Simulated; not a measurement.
# BNH3 (quartet): wB97M-V, B2PLYP, RPA-PBE over a scan of the distance B1–H4 along a hydrogen transfer, cc-pVDZ, part 2 of 3

Gaussian basis; cc-pVDZ, all electrons in the functionals, frozen cores in the correlation of double hybrids and RPA.

## (10) wB97M-V, 1.513 Å

Input file in.yaml:

```yaml
crystal:
  periodic: [false, false, false]
  atoms:
    - {symbol: B, position_ang: [-1.295948, 0.000000, 0.000000]}
    - {symbol: H, position_ang: [-1.892682, 1.033571, 0.000000]}
    - {symbol: H, position_ang: [-1.892682, -1.033571, 0.000000]}
    - {symbol: H, position_ang: [0.217052, 0.000000, 0.000000]}
    - {symbol: N, position_ang: [1.257052, 0.000000, 0.000000]}
basis:
  gaussian: {orbitals: cc-pVDZ}
magnetization: {spin_polarized: true, initial_magnetization: 3}
hamiltonian: {xc: {name: wB97M-V}}
output: {forces: true, orbitals: {seedname: orbitals}}
```

On the command line:

```
$ dft run in.yaml --threads 1 --pin off --events-out ev --progress --plain --max-ram 2393MiB
```

What it wrote:

```text
Functional definition: wB97M-V
  name "wB97M-V"
  cite "Mardirossian & Head-Gordon, J. Chem. Phys. 144, 214110 (2016) doi:10.1063/1.4952647"
  cite "Becke, J. Chem. Phys. 107, 8554 (1997) doi:10.1063/1.475007"
  cite "Vydrov & Van Voorhis, J. Chem. Phys. 133, 244103 (2010) doi:10.1063/1.3521275"
  # Of w^i u^j: cxij and so on, Table III.
  parameter omega = 0.3/bohr
  parameter cx = 0.15
  parameter cx01 = 1.007
  parameter cx10 = 0.259
  parameter css00 = 0.443
  parameter css04 = -1.437
  parameter css10 = -4.535
  parameter css20 = -3.390
  parameter css43 = 4.278
  parameter cos00 = 1.000
  parameter cos10 = 1.358
  parameter cos20 = 2.924
  parameter cos21 = -8.812
  parameter cos60 = -1.390
  parameter cos61 = 9.142
  parameter b = 6.0
  parameter c = 0.01
  gx(w, u) = 1 - cx + cx01*u + cx10*w
  gss(w, u) = css00 + css04*u^4 + css10*w + css20*w^2 + css43*w^4*u^3
  gos(w, u) = cos00 + cos10*w + (cos20 + cos21*u)*w^2 + (cos60 + cos61*u)*w^6
  exchange = spin_sum(e_x_unif_sr(omega)*gx(b97_w, b97_u_x)) + cx*exact_x_sr(omega) + exact_x_lr(omega)
  correlation = spin_sum(e_c_pw_mod_same_spin*gss(b97_w, b97_u_same))
      + integral(e_c_pw_mod_opposite_spin*gos(b97_w_opposite, b97_u_opposite)) + vv10(b, c)
397 factors; integrals over basis functions are off by at most 1.2e-3 eV
136 factors; integrals over basis functions are off by at most 1.2e-5 eV
mean field evaluation 1: about -2206.1642 eV, gradient 7.9e0 eV
mean field evaluation 2: about -2206.4997 eV, gradient 3.3e0 eV
mean field evaluation 4: about -2206.5725 eV, gradient 2.2e-1 eV
mean field evaluation 8: about -2206.5743 eV, gradient 1.6e-2 eV
mean field evaluation 16: about -2206.4531 eV, gradient 1.8e0 eV
mean field -2206.57431864 eV, -81.0901105403 hartree, gradient 2.1e-5 eV, S^2 3.756201; 1 other end points of the search recorded, 0 dependent functions left out
the calculation of the forces begins
reference -2206.57434850 eV, -81.0901116376 hartree; 9, 6 occupied and 34, 37 virtual orbitals, 397 factors
Total energy: -2206.57434850 eV, -81.0901116376 hartree
Atom 0 at    -1.295948     0.000000     0.000000 Å, force    -1.463631     0.000000    -0.000000 eV/Å
Atom 1 at    -1.892682     1.033571     0.000000 Å, force     0.062074     0.320942     0.000000 eV/Å
Atom 2 at    -1.892682    -1.033571     0.000000 Å, force     0.062074    -0.320942     0.000000 eV/Å
Atom 3 at     0.217052     0.000000     0.000000 Å, force    -2.747772    -0.000000     0.000000 eV/Å
Atom 4 at     1.257052     0.000000     0.000000 Å, force     4.087255    -0.000000     0.000000 eV/Å
Dipole moment:    -0.258327    -0.000000    -0.000000 e Å
```

Wall time 3 s (1 thread of Arm Neoverse V2, shared host).

From the report: ⟨S²⟩ of the determinant 3.756 (pure quartet: 3.75).

From 1.194 Å: +11.6 kcal/mol.

## (11) B2PLYP, 1.110 Å

Input file in.yaml:

```yaml
crystal:
  periodic: [false, false, false]
  atoms:
    - {symbol: B, position_ang: [-1.281359, 0.000000, 0.000000]}
    - {symbol: H, position_ang: [-1.878092, 1.033571, 0.000000]}
    - {symbol: H, position_ang: [-1.878092, -1.033571, 0.000000]}
    - {symbol: H, position_ang: [-0.171359, 0.000000, 0.000000]}
    - {symbol: N, position_ang: [1.271641, 0.000000, 0.000000]}
basis:
  gaussian: {orbitals: cc-pVDZ}
magnetization: {spin_polarized: true, initial_magnetization: 3}
hamiltonian: {xc: {name: B2PLYP}}
correlation: {electrons: outside_noble_gas}
```

Same command.

What it wrote, cut to the lines that bear on the results:

```text
Functional definition: B2PLYP
  name "B2PLYP"
  cite "Grimme, J. Chem. Phys. 124, 034108 (2006) doi:10.1063/1.2148954"
  cite "Becke, Phys. Rev. A 38, 3098 (1988) doi:10.1103/PhysRevA.38.3098"
  cite "Lee, Yang & Parr, Phys. Rev. B 37, 785 (1988) doi:10.1103/PhysRevB.37.785"
[...]
397 factors; integrals over basis functions are off by at most 1.3e-3 eV
[...]
mean field -2204.48734044 eV, -81.0134155062 hartree, gradient 2.8e-6 eV, S^2 3.756352; 0 other end points of the search recorded, 0 dependent functions left out
2 core orbitals not correlated: weight in the atoms' cores, before any rotation towards them, 1.000 or more for the frozen orbitals, at most 0.000 for the correlated occupied ones
reference -2204.48745419 eV, -81.0134196863 hartree; 7, 4 occupied and 34, 37 virtual orbitals, 397 factors
second order -5.73961482 eV of doubles, -0.00000000 eV of singles
Total energy: -2206.03715019 eV, -81.0703699639 hartree
```

It took 0.78 s on 1 thread of Arm Neoverse V2, shared host.

From the report: ⟨S²⟩ of the determinant 3.756 (pure quartet: 3.75).

## (12) B2PLYP, 1.194 Å

Input file in.yaml:

```yaml
crystal:
  periodic: [false, false, false]
  atoms:
    - {symbol: B, position_ang: [-1.284380, 0.000000, 0.000000]}
    - {symbol: H, position_ang: [-1.881114, 1.033571, 0.000000]}
    - {symbol: H, position_ang: [-1.881114, -1.033571, 0.000000]}
    - {symbol: H, position_ang: [-0.090915, 0.000000, 0.000000]}
    - {symbol: N, position_ang: [1.268620, 0.000000, 0.000000]}
basis:
  gaussian: {orbitals: cc-pVDZ}
magnetization: {spin_polarized: true, initial_magnetization: 3}
hamiltonian: {xc: {name: B2PLYP}}
correlation: {electrons: outside_noble_gas}
```

The command is unchanged.

What it wrote, cut to the lines that bear on the results:

```text
Functional definition: B2PLYP
  name "B2PLYP"
  cite "Grimme, J. Chem. Phys. 124, 034108 (2006) doi:10.1063/1.2148954"
  cite "Becke, Phys. Rev. A 38, 3098 (1988) doi:10.1103/PhysRevA.38.3098"
  cite "Lee, Yang & Parr, Phys. Rev. B 37, 785 (1988) doi:10.1103/PhysRevB.37.785"
[...]
397 factors; integrals over basis functions are off by at most 1.2e-3 eV
[...]
mean field -2204.47394817 eV, -81.0129233490 hartree, gradient 2.4e-6 eV, S^2 3.758781; 0 other end points of the search recorded, 0 dependent functions left out
2 core orbitals not correlated: weight in the atoms' cores, before any rotation towards them, 1.000 or more for the frozen orbitals, at most 0.000 for the correlated occupied ones
reference -2204.47406246 eV, -81.0129275494 hartree; 7, 4 occupied and 34, 37 virtual orbitals, 397 factors
second order -5.86912192 eV of doubles, -0.00000000 eV of singles
Total energy: -2206.05872538 eV, -81.0711628375 hartree
```

Run time: 0.78 s. Hardware: 1 thread of Arm Neoverse V2, shared host.

From the report: ⟨S²⟩ of the determinant 3.759 (pure quartet: 3.75).

## (13) B2PLYP, 1.239 Å

Input file in.yaml:

```yaml
crystal:
  periodic: [false, false, false]
  atoms:
    - {symbol: B, position_ang: [-1.286029, 0.000000, 0.000000]}
    - {symbol: H, position_ang: [-1.882762, 1.033571, 0.000000]}
    - {symbol: H, position_ang: [-1.882762, -1.033571, 0.000000]}
    - {symbol: H, position_ang: [-0.047029, 0.000000, 0.000000]}
    - {symbol: N, position_ang: [1.266971, 0.000000, 0.000000]}
basis:
  gaussian: {orbitals: cc-pVDZ}
magnetization: {spin_polarized: true, initial_magnetization: 3}
hamiltonian: {xc: {name: B2PLYP}}
correlation: {electrons: outside_noble_gas}
```

Launched as before.

What it wrote, cut to the lines that bear on the results:

```text
Functional definition: B2PLYP
  name "B2PLYP"
  cite "Grimme, J. Chem. Phys. 124, 034108 (2006) doi:10.1063/1.2148954"
  cite "Becke, Phys. Rev. A 38, 3098 (1988) doi:10.1103/PhysRevA.38.3098"
  cite "Lee, Yang & Parr, Phys. Rev. B 37, 785 (1988) doi:10.1103/PhysRevB.37.785"
[...]
397 factors; integrals over basis functions are off by at most 1.2e-3 eV
[...]
mean field -2204.40904770 eV, -81.0105383007 hartree, gradient 9.4e-7 eV, S^2 3.760512; 0 other end points of the search recorded, 0 dependent functions left out
2 core orbitals not correlated: weight in the atoms' cores, before any rotation towards them, 1.000 or more for the frozen orbitals, at most 0.000 for the correlated occupied ones
reference -2204.40916232 eV, -81.0105425129 hartree; 7, 4 occupied and 34, 37 virtual orbitals, 397 factors
second order -5.94175043 eV of doubles, -0.00000000 eV of singles
Total energy: -2206.01343493 eV, -81.0694984441 hartree
```

Wall time 0.78 s (1 thread of Arm Neoverse V2, shared host).

From the report: ⟨S²⟩ of the determinant 3.761 (pure quartet: 3.75).

From 1.194 Å: +1.0 kcal/mol.

## (14) B2PLYP, 1.285 Å

Input file in.yaml:

```yaml
crystal:
  periodic: [false, false, false]
  atoms:
    - {symbol: B, position_ang: [-1.287694, 0.000000, 0.000000]}
    - {symbol: H, position_ang: [-1.884428, 1.033571, 0.000000]}
    - {symbol: H, position_ang: [-1.884428, -1.033571, 0.000000]}
    - {symbol: H, position_ang: [-0.002694, 0.000000, 0.000000]}
    - {symbol: N, position_ang: [1.265306, 0.000000, 0.000000]}
basis:
  gaussian: {orbitals: cc-pVDZ}
magnetization: {spin_polarized: true, initial_magnetization: 3}
hamiltonian: {xc: {name: B2PLYP}}
correlation: {electrons: outside_noble_gas}
```

Launched as before.

What it wrote, cut to the lines that bear on the results:

```text
Functional definition: B2PLYP
  name "B2PLYP"
  cite "Grimme, J. Chem. Phys. 124, 034108 (2006) doi:10.1063/1.2148954"
  cite "Becke, Phys. Rev. A 38, 3098 (1988) doi:10.1103/PhysRevA.38.3098"
  cite "Lee, Yang & Parr, Phys. Rev. B 37, 785 (1988) doi:10.1103/PhysRevB.37.785"
[...]
397 factors; integrals over basis functions are off by at most 1.2e-3 eV
[...]
mean field -2204.32470265 eV, -81.0074386775 hartree, gradient 6.5e-6 eV, S^2 3.762351; 0 other end points of the search recorded, 0 dependent functions left out
2 core orbitals not correlated: weight in the atoms' cores, before any rotation towards them, 1.000 or more for the frozen orbitals, at most 0.000 for the correlated occupied ones
reference -2204.32481761 eV, -81.0074429022 hartree; 7, 4 occupied and 34, 37 virtual orbitals, 397 factors
second order -6.01010793 eV of doubles, -0.00000000 eV of singles
Total energy: -2205.94754675 eV, -81.0670770982 hartree
```

Wall time 0.78 s (1 thread of Arm Neoverse V2, shared host).

From the report: ⟨S²⟩ of the determinant 3.762 (pure quartet: 3.75).

From 1.194 Å: +2.6 kcal/mol.

## (15) B2PLYP, 1.330 Å

Input file in.yaml:

```yaml
crystal:
  periodic: [false, false, false]
  atoms:
    - {symbol: B, position_ang: [-1.289323, 0.000000, 0.000000]}
    - {symbol: H, position_ang: [-1.886057, 1.033571, 0.000000]}
    - {symbol: H, position_ang: [-1.886057, -1.033571, 0.000000]}
    - {symbol: H, position_ang: [0.040677, 0.000000, 0.000000]}
    - {symbol: N, position_ang: [1.263677, 0.000000, 0.000000]}
basis:
  gaussian: {orbitals: cc-pVDZ}
magnetization: {spin_polarized: true, initial_magnetization: 3}
hamiltonian: {xc: {name: B2PLYP}}
correlation: {electrons: outside_noble_gas}
```

Launched as before.

What it wrote, cut to the lines that bear on the results:

```text
Functional definition: B2PLYP
  name "B2PLYP"
  cite "Grimme, J. Chem. Phys. 124, 034108 (2006) doi:10.1063/1.2148954"
  cite "Becke, Phys. Rev. A 38, 3098 (1988) doi:10.1103/PhysRevA.38.3098"
  cite "Lee, Yang & Parr, Phys. Rev. B 37, 785 (1988) doi:10.1103/PhysRevB.37.785"
[...]
397 factors; integrals over basis functions are off by at most 1.4e-3 eV
[...]
mean field -2204.23762853 eV, -81.0042387625 hartree, gradient 7.2e-6 eV, S^2 3.763904; 0 other end points of the search recorded, 0 dependent functions left out
2 core orbitals not correlated: weight in the atoms' cores, before any rotation towards them, 1.000 or more for the frozen orbitals, at most 0.000 for the correlated occupied ones
reference -2204.23774382 eV, -81.0042429993 hartree; 7, 4 occupied and 34, 37 virtual orbitals, 397 factors
second order -6.06511411 eV of doubles, -0.00000000 eV of singles
Total energy: -2205.87532463 eV, -81.0644229841 hartree
```

Wall time 0.75 s (1 thread of Arm Neoverse V2, shared host).

From the report: ⟨S²⟩ of the determinant 3.764 (pure quartet: 3.75).

From 1.194 Å: +4.2 kcal/mol.

## (16) B2PLYP, 1.376 Å

Input file in.yaml:

```yaml
crystal:
  periodic: [false, false, false]
  atoms:
    - {symbol: B, position_ang: [-1.290989, 0.000000, 0.000000]}
    - {symbol: H, position_ang: [-1.887722, 1.033571, 0.000000]}
    - {symbol: H, position_ang: [-1.887722, -1.033571, 0.000000]}
    - {symbol: H, position_ang: [0.085011, 0.000000, 0.000000]}
    - {symbol: N, position_ang: [1.262011, 0.000000, 0.000000]}
basis:
  gaussian: {orbitals: cc-pVDZ}
magnetization: {spin_polarized: true, initial_magnetization: 3}
hamiltonian: {xc: {name: B2PLYP}}
correlation: {electrons: outside_noble_gas}
```

The command is unchanged.

What it wrote, cut to the lines that bear on the results:

```text
Functional definition: B2PLYP
  name "B2PLYP"
  cite "Grimme, J. Chem. Phys. 124, 034108 (2006) doi:10.1063/1.2148954"
  cite "Becke, Phys. Rev. A 38, 3098 (1988) doi:10.1103/PhysRevA.38.3098"
  cite "Lee, Yang & Parr, Phys. Rev. B 37, 785 (1988) doi:10.1103/PhysRevB.37.785"
[...]
399 factors; integrals over basis functions are off by at most 9.1e-4 eV
[...]
mean field -2204.15330139 eV, -81.0011397973 hartree, gradient 6.7e-6 eV, S^2 3.764845; 0 other end points of the search recorded, 0 dependent functions left out
2 core orbitals not correlated: weight in the atoms' cores, before any rotation towards them, 1.000 or more for the frozen orbitals, at most 0.000 for the correlated occupied ones
reference -2204.15341699 eV, -81.0011440456 hartree; 7, 4 occupied and 34, 37 virtual orbitals, 399 factors
second order -6.10147433 eV of doubles, -0.00000000 eV of singles
Total energy: -2205.80081506 eV, -81.0616848080 hartree
```

Run time: 0.78 s. Hardware: 1 thread of Arm Neoverse V2, shared host.

From the report: ⟨S²⟩ of the determinant 3.765 (pure quartet: 3.75).

From 1.194 Å: +5.9 kcal/mol.

## (17) B2PLYP, 1.422 Å

Input file in.yaml:

```yaml
crystal:
  periodic: [false, false, false]
  atoms:
    - {symbol: B, position_ang: [-1.292654, 0.000000, 0.000000]}
    - {symbol: H, position_ang: [-1.889387, 1.033571, 0.000000]}
    - {symbol: H, position_ang: [-1.889387, -1.033571, 0.000000]}
    - {symbol: H, position_ang: [0.129346, 0.000000, 0.000000]}
    - {symbol: N, position_ang: [1.260346, 0.000000, 0.000000]}
basis:
  gaussian: {orbitals: cc-pVDZ}
magnetization: {spin_polarized: true, initial_magnetization: 3}
hamiltonian: {xc: {name: B2PLYP}}
correlation: {electrons: outside_noble_gas}
```

The command is unchanged.

What it wrote, cut to the lines that bear on the results:

```text
Functional definition: B2PLYP
  name "B2PLYP"
  cite "Grimme, J. Chem. Phys. 124, 034108 (2006) doi:10.1063/1.2148954"
  cite "Becke, Phys. Rev. A 38, 3098 (1988) doi:10.1103/PhysRevA.38.3098"
  cite "Lee, Yang & Parr, Phys. Rev. B 37, 785 (1988) doi:10.1103/PhysRevB.37.785"
[...]
399 factors; integrals over basis functions are off by at most 8.5e-4 eV
[...]
mean field -2204.07615989 eV, -80.9983048996 hartree, gradient 3.3e-6 eV, S^2 3.764881; 2 other end points of the search recorded, 0 dependent functions left out
2 core orbitals not correlated: weight in the atoms' cores, before any rotation towards them, 1.000 or more for the frozen orbitals, at most 0.000 for the correlated occupied ones
reference -2204.07627577 eV, -80.9983091581 hartree; 7, 4 occupied and 34, 37 virtual orbitals, 399 factors
second order -6.11169061 eV of doubles, -0.00000000 eV of singles
Total energy: -2205.72643224 eV, -81.0589512896 hartree
```

Run time: 0.9 s. Hardware: 1 thread of Arm Neoverse V2, shared host.

From the report: ⟨S²⟩ of the determinant 3.765 (pure quartet: 3.75).

From 1.194 Å: +7.7 kcal/mol.

## (18) B2PLYP, 1.467 Å

Input file in.yaml:

```yaml
crystal:
  periodic: [false, false, false]
  atoms:
    - {symbol: B, position_ang: [-1.294283, 0.000000, 0.000000]}
    - {symbol: H, position_ang: [-1.891016, 1.033571, 0.000000]}
    - {symbol: H, position_ang: [-1.891016, -1.033571, 0.000000]}
    - {symbol: H, position_ang: [0.172717, 0.000000, 0.000000]}
    - {symbol: N, position_ang: [1.258717, 0.000000, 0.000000]}
basis:
  gaussian: {orbitals: cc-pVDZ}
magnetization: {spin_polarized: true, initial_magnetization: 3}
hamiltonian: {xc: {name: B2PLYP}}
correlation: {electrons: outside_noble_gas}
```

Same command.

What it wrote, cut to the lines that bear on the results:

```text
Functional definition: B2PLYP
  name "B2PLYP"
  cite "Grimme, J. Chem. Phys. 124, 034108 (2006) doi:10.1063/1.2148954"
  cite "Becke, Phys. Rev. A 38, 3098 (1988) doi:10.1103/PhysRevA.38.3098"
  cite "Lee, Yang & Parr, Phys. Rev. B 37, 785 (1988) doi:10.1103/PhysRevB.37.785"
[...]
397 factors; integrals over basis functions are off by at most 1.4e-3 eV
[...]
mean field -2204.00145121 eV, -80.9955594061 hartree, gradient 7.0e-6 eV, S^2 3.764106; 2 other end points of the search recorded, 0 dependent functions left out
2 core orbitals not correlated: weight in the atoms' cores, before any rotation towards them, 1.000 or more for the frozen orbitals, at most 0.000 for the correlated occupied ones
reference -2204.00156734 eV, -80.9955636737 hartree; 7, 4 occupied and 34, 37 virtual orbitals, 397 factors
second order -6.09456834 eV of doubles, -0.00000000 eV of singles
Total energy: -2205.64710079 eV, -81.0560359127 hartree
```

Wall time 0.93 s (1 thread of Arm Neoverse V2, shared host).

From the report: ⟨S²⟩ of the determinant 3.764 (pure quartet: 3.75).

From 1.194 Å: +9.5 kcal/mol.

## (19) B2PLYP, 1.513 Å

Input file in.yaml:

```yaml
crystal:
  periodic: [false, false, false]
  atoms:
    - {symbol: B, position_ang: [-1.295948, 0.000000, 0.000000]}
    - {symbol: H, position_ang: [-1.892682, 1.033571, 0.000000]}
    - {symbol: H, position_ang: [-1.892682, -1.033571, 0.000000]}
    - {symbol: H, position_ang: [0.217052, 0.000000, 0.000000]}
    - {symbol: N, position_ang: [1.257052, 0.000000, 0.000000]}
basis:
  gaussian: {orbitals: cc-pVDZ}
magnetization: {spin_polarized: true, initial_magnetization: 3}
hamiltonian: {xc: {name: B2PLYP}}
correlation: {electrons: outside_noble_gas}
```

Launched as before.

What it wrote, cut to the lines that bear on the results:

```text
Functional definition: B2PLYP
  name "B2PLYP"
  cite "Grimme, J. Chem. Phys. 124, 034108 (2006) doi:10.1063/1.2148954"
  cite "Becke, Phys. Rev. A 38, 3098 (1988) doi:10.1103/PhysRevA.38.3098"
  cite "Lee, Yang & Parr, Phys. Rev. B 37, 785 (1988) doi:10.1103/PhysRevB.37.785"
[...]
397 factors; integrals over basis functions are off by at most 1.2e-3 eV
[...]
mean field -2203.90988838 eV, -80.9921945340 hartree, gradient 5.6e-6 eV, S^2 3.762816; 2 other end points of the search recorded, 0 dependent functions left out
2 core orbitals not correlated: weight in the atoms' cores, before any rotation towards them, 1.000 or more for the frozen orbitals, at most 0.000 for the correlated occupied ones
reference -2203.91000476 eV, -80.9921988109 hartree; 7, 4 occupied and 34, 37 virtual orbitals, 397 factors
second order -6.05240566 eV of doubles, -0.00000000 eV of singles
Total energy: -2205.54415428 eV, -81.0522526984 hartree
```

Wall time 0.93 s (1 thread of Arm Neoverse V2, shared host).

From the report: ⟨S²⟩ of the determinant 3.763 (pure quartet: 3.75).

From 1.194 Å: +11.9 kcal/mol.

## (20) RPA-PBE, 1.110 Å

Input file in.yaml:

```yaml
crystal:
  periodic: [false, false, false]
  atoms:
    - {symbol: B, position_ang: [-1.281359, 0.000000, 0.000000]}
    - {symbol: H, position_ang: [-1.878092, 1.033571, 0.000000]}
    - {symbol: H, position_ang: [-1.878092, -1.033571, 0.000000]}
    - {symbol: H, position_ang: [-0.171359, 0.000000, 0.000000]}
    - {symbol: N, position_ang: [1.271641, 0.000000, 0.000000]}
basis:
  gaussian: {orbitals: cc-pVDZ}
magnetization: {spin_polarized: true, initial_magnetization: 3}
hamiltonian: {xc: {name: PBE}}
correlation: {method: rpa, electrons: outside_noble_gas}
```

Same command.

What it wrote, cut to the lines that bear on the results:

```text
Functional definition: PBE
  name "PBE"
  cite "Perdew, Burke & Ernzerhof, Phys. Rev. Lett. 77, 3865 (1996) doi:10.1103/PhysRevLett.77.3865"
  parent pbe
[...]
397 factors; integrals over basis functions are off by at most 1.3e-3 eV
[...]
mean field -2204.89059484 eV, -81.0282348317 hartree, gradient 4.2e-6 eV, S^2 3.752828; 0 other end points of the search recorded, 0 dependent functions left out
2 core orbitals not correlated: weight in the atoms' cores, before any rotation towards them, 1.000 or more for the frozen orbitals, at most 0.000 for the correlated occupied ones
reference -2196.06917899 eV, -80.7040537788 hartree; 7, 4 occupied and 34, 37 virtual orbitals, 397 factors
Total energy: -2205.93377172 eV, -81.0665708751 hartree
```

It took 0.72 s on 1 thread of Arm Neoverse V2, shared host.

From the report: ⟨S²⟩ of the determinant 3.753 (pure quartet: 3.75).

## (21) RPA-PBE, 1.194 Å

Input file in.yaml:

```yaml
crystal:
  periodic: [false, false, false]
  atoms:
    - {symbol: B, position_ang: [-1.284380, 0.000000, 0.000000]}
    - {symbol: H, position_ang: [-1.881114, 1.033571, 0.000000]}
    - {symbol: H, position_ang: [-1.881114, -1.033571, 0.000000]}
    - {symbol: H, position_ang: [-0.090915, 0.000000, 0.000000]}
    - {symbol: N, position_ang: [1.268620, 0.000000, 0.000000]}
basis:
  gaussian: {orbitals: cc-pVDZ}
magnetization: {spin_polarized: true, initial_magnetization: 3}
hamiltonian: {xc: {name: PBE}}
correlation: {method: rpa, electrons: outside_noble_gas}
```

The command is unchanged.

What it wrote, cut to the lines that bear on the results:

```text
Functional definition: PBE
  name "PBE"
  cite "Perdew, Burke & Ernzerhof, Phys. Rev. Lett. 77, 3865 (1996) doi:10.1103/PhysRevLett.77.3865"
  parent pbe
[...]
397 factors; integrals over basis functions are off by at most 1.2e-3 eV
[...]
mean field -2205.00652229 eV, -81.0324950869 hartree, gradient 6.3e-6 eV, S^2 3.753469; 3 other end points of the search recorded, 0 dependent functions left out
2 core orbitals not correlated: weight in the atoms' cores, before any rotation towards them, 1.000 or more for the frozen orbitals, at most 0.000 for the correlated occupied ones
reference -2195.94822995 eV, -80.6996089834 hartree; 7, 4 occupied and 34, 37 virtual orbitals, 397 factors
Total energy: -2205.96345257 eV, -81.0676616262 hartree
```

It took 1.7 s on 1 thread of Arm Neoverse V2, shared host.

From the report: ⟨S²⟩ of the determinant 3.753 (pure quartet: 3.75).

[end of part 2 of 3]
